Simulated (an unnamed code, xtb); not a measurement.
## Ligand exchange: NH3 + C3H8S → H2S + C3H9N

Species: NH3 `N`, singlet; C3H8S (2-propanethiol) `CC(C)S`, singlet; H2S (hydrogen sulfide) `S`, singlet; C3H9N (isopropylamine) `CC(C)N`, singlet. The partners trade NH2 for SH: H–NH2 and C–SH bonds give way to H–SH and C–NH2.

Shapes, held fixed at every level: PBE0-D4/def2-TZVP. Flexible molecules stand in one conformer, not always the lowest. Programs: unnamed code, xtb 6.7.1, xtb 6.7.1 later snapshot. The zero-point and thermal change to 298 K, harmonic and unscaled (PBE0-D4/def2-TZVP), is -4.6 kJ/mol.

**What was measured.** Tabulated heats of formation (Active Thermochemical Tables, CRC Handbook of Chemistry and Physics, NIST-JANAF tables): NH3 -45.6 (ATcT); C3H8S -76.2 (CRC); H2S -20.5 (JANAF); C3H9N -83.7 (CRC) kJ/mol, which give ΔH(298 K) = +17.6 kJ/mol.

| level | kind | ΔH (kJ/mol) | computed − measured |
| --- | --- | --- | --- |
| GFN2-xTB | semi-empirical | -16.4 | -34.0 |
| HF/def2-SVP | Hartree–Fock | -6.6 | -24.2 |
| B3LYP-D4/def2-TZVPP | global hybrid | +15.0 | -2.5 |
| PBE0-D4/def2-TZVPP | global hybrid | +16.1 | -1.5 |
| r2SCAN0-D4/def2-TZVPP | global hybrid | +15.1 | -2.5 |
| B2PLYP/def2-TZVPP | double hybrid | +14.0 | -3.5 |
| CCSD(T)/def2-SVP | coupled cluster or CI | +0.7 | -16.9 |
| CCSD(T)/CBS estimate | coupled cluster or CI | +17.2 | -0.4 |

Nearest: CCSD(T)/CBS estimate (-0.4); farthest: GFN2-xTB (-34.0). 5 of 8 levels lie within 10 kJ/mol. The wrong sign comes from GFN2-xTB, HF/def2-SVP. The CBS estimate extrapolates MP2 from def2-TZVPP and def2-QZVPP and adds CCSD(T) − MP2 in the triple-zeta set, cores frozen.

Cost: PBE0-D4/def2-TZVP vibrational analysis in the unnamed code (4 runs, 3 to 13 atoms), 2.9 s to 1.7 min each on 2 to 4 threads. Some hosts were shared, so the times are rough. The unnamed code was a development build.
